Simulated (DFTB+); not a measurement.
DFTB+ input (SCC-DFTB): The folder sk holds the Slater-Koster set scc that CP2K ships.

```
Geometry = xyzFormat {
9

C      0.00157892     1.37890846    -0.51669082
S      0.00022170     0.00210942     0.66008152
C     -0.00192304    -1.38218263    -0.50786606
H      0.00294044     2.29930409     0.06551542
H      0.89298680     1.35708081    -1.14457101
H     -0.89029797     1.35934449    -1.14397930
H     -0.00289150    -2.29883840     0.08021161
H     -0.89375252    -1.36436649    -1.13527401
H      0.88953225    -1.36663016    -1.13586572
}
Hamiltonian = DFTB {
  SCC = Yes
  SCCTolerance = 1e-8
  MaxSCCIterations = 300
  Charge = 0
  SlaterKosterFiles = Type2FileNames {
    Prefix = "sk/"
    Separator = ""
    Suffix = ".spl"
    LowerCaseTypeName = Yes
  }
  MaxAngularMomentum {
    C = "p"
    H = "s"
    S = "d"
  }
  Filling = Fermi { Temperature [K] = 0 }
}
ParserOptions { ParserVersion = 14 }
```

Output:

```
|===============================================================================
|
|  DFTB+ development version
|
|  Copyright (C) 2006 - 2025  DFTB+ developers group
|
|===============================================================================
|
|  When publishing results obtained with DFTB+, please cite the following
|  reference:
|
|    Recent Developments in DFTB+, a Software Package for Efficient Atomistic
|    Quantum Mechanical Simulations, J. Phys. Chem. A 129, 5373−5390 (2025).
|    [https://doi.org/10.1021/acs.jpca.5c01146]
|
|  You should also cite additional publications crediting the parametrization
|  data you use. Please consult the documentation of the SK-files for the
|  references.
|
|===============================================================================

Reading input file 'dftb_in.hsd'
Parser version: 14

--------------------------------------------------------------------------------
Reading SK-files:
./sk/cc.spl
./sk/cs.spl
./sk/ch.spl
./sk/ss.spl
./sk/sh.spl
./sk/hh.spl
Done.

Processed input in HSD format written to 'dftb_pin.hsd'

Starting initialization...
--------------------------------------------------------------------------------
Mode:                        Static calculation
Self consistent charges:     Yes
SCC-tolerance:                 0.100000E-07
Max. scc iterations:                    300
Shell resolved Hubbard:      No
Spin polarisation:           No
Nr. of up electrons:            10.000000
Nr. of down electrons:          10.000000
Periodic boundaries:         No
Electronic solver:           Relatively robust
Mixer:                       Broyden mixer
Mixing parameter:                  0.200000
Nr. of chrg. vec. in memory:            300
Max. SCC-cycles:                        300
Electronic temperature:              0.100000E-07 H      0.272114E-06 eV
Initial charges:             Set automatically (system chrg:   0.000E+00)
Included shells:             C:  s, p
                             S:  s, p, d
                             H:  s
Extra options:
                             Mulliken analysis

--------------------------------------------------------------------------------

***  Geometry step: 0

 iSCC Total electronic   Diff electronic      SCC error
    1   -0.81815317E+01    0.00000000E+00    0.26000636E+00
    2   -0.81845618E+01   -0.81815317E+01    0.15067085E+00
    3   -0.81864311E+01   -0.30301013E-02    0.45778899E-01
    4   -0.81864933E+01   -0.18692234E-02    0.51675544E-02
    5   -0.81864945E+01   -0.62220313E-04    0.19807333E-03
    6   -0.81864945E+01   -0.12053357E-05    0.11000483E-03
>> Charges saved for restart in charges.bin
    7   -0.81864945E+01   -0.28804230E-08    0.20238584E-08

Total Energy:                       -8.1233939216 H         -221.0488 eV
Extrapolated to 0K:                 -8.1233939216 H         -221.0488 eV
Total Mermin free energy:           -8.1233939216 H         -221.0488 eV
Force related energy:               -8.1233939216 H         -221.0488 eV

 Fermi distribution function

Calculation with static geometry

********************************************************************************
 iSCC Total electronic   Diff electronic      SCC error
    7   -0.81864945E+01   -0.28804230E-08    0.20238584E-08
********************************************************************************

 Total charge:    -0.00000000

 Atomic gross charges (e)
 Atom           Charge
    1      -0.14076286
    2      -0.12253665
    3      -0.14076287
    4       0.07048861
    5       0.06577129
    6       0.06577129
    7       0.07048861
    8       0.06577129
    9       0.06577129

Nr. of electrons (up):     20.00000000
Atom populations (up)
 Atom       Population
    1       4.14076286
    2       6.12253665
    3       4.14076287
    4       0.92951139
    5       0.93422871
    6       0.93422871
    7       0.92951139
    8       0.93422871
    9       0.93422871

l-shell populations (up)
 Atom Sh.   l       Population
    1   1   0       1.28004395
    1   2   1       2.86071891
    2   1   0       1.80588760
    2   2   1       4.24151525
    2   3   2       0.07513379
    3   1   0       1.28004396
    3   2   1       2.86071891
    4   1   0       0.92951139
    5   1   0       0.93422871
    6   1   0       0.93422871
    7   1   0       0.92951139
    8   1   0       0.93422871
    9   1   0       0.93422871

Orbital populations (up)
 Atom Sh.   l   m       Population  Label
    1   1   0   0       1.28004395  s
    1   2   1  -1       0.94705049  p_y
    1   2   1   0       0.93915396  p_z
    1   2   1   1       0.97451446  p_x
    2   1   0   0       1.80588760  s
    2   2   1  -1       0.97287159  p_y
    2   2   1   0       1.29628209  p_z
    2   2   1   1       1.97236157  p_x
    2   3   2  -2       0.02209709  d_xy
    2   3   2  -1      -0.00934340  d_yz
    2   3   2   0       0.02033574  d_z2
    2   3   2   1       0.02494434  d_xz
    2   3   2   2       0.01710002  d_x2-y2
    3   1   0   0       1.28004396  s
    3   2   1  -1       0.94656737  p_y
    3   2   1   0       0.93963714  p_z
    3   2   1   1       0.97451439  p_x
    4   1   0   0       0.92951139  s
    5   1   0   0       0.93422871  s
    6   1   0   0       0.93422871  s
    7   1   0   0       0.92951139  s
    8   1   0   0       0.93422871  s
    9   1   0   0       0.93422871  s

Fermi level:                        -0.1225397916 H           -3.3345 eV
Band energy:                        -7.8789793688 H         -214.3979 eV
TS:                                  0.0000000000 H            0.0000 eV
Band free energy (E-TS):            -7.8789793688 H         -214.3979 eV
Extrapolated E(0K):                 -7.8789793688 H         -214.3979 eV
Input / Output electrons (q):     20.0000000000     20.0000000000

Energy H0:                          -8.1904639772 H         -222.8739 eV
Energy SCC:                          0.0039694772 H            0.1080 eV
Total Electronic energy:            -8.1864945000 H         -222.7658 eV
Repulsive energy:                    0.0631005785 H            1.7171 eV
Total energy:                       -8.1233939216 H         -221.0488 eV
Extrapolated to 0:                  -8.1233939216 H         -221.0488 eV
Total Mermin free energy:           -8.1233939216 H         -221.0488 eV
Force related energy:               -8.1233939216 H         -221.0488 eV

Non-constrained calculation

SCC converged

Dipole moment:   -0.00014363   -0.00136655   -0.42762461 au
Dipole moment:   -0.00036507   -0.00347344   -1.08691344 Debye
```
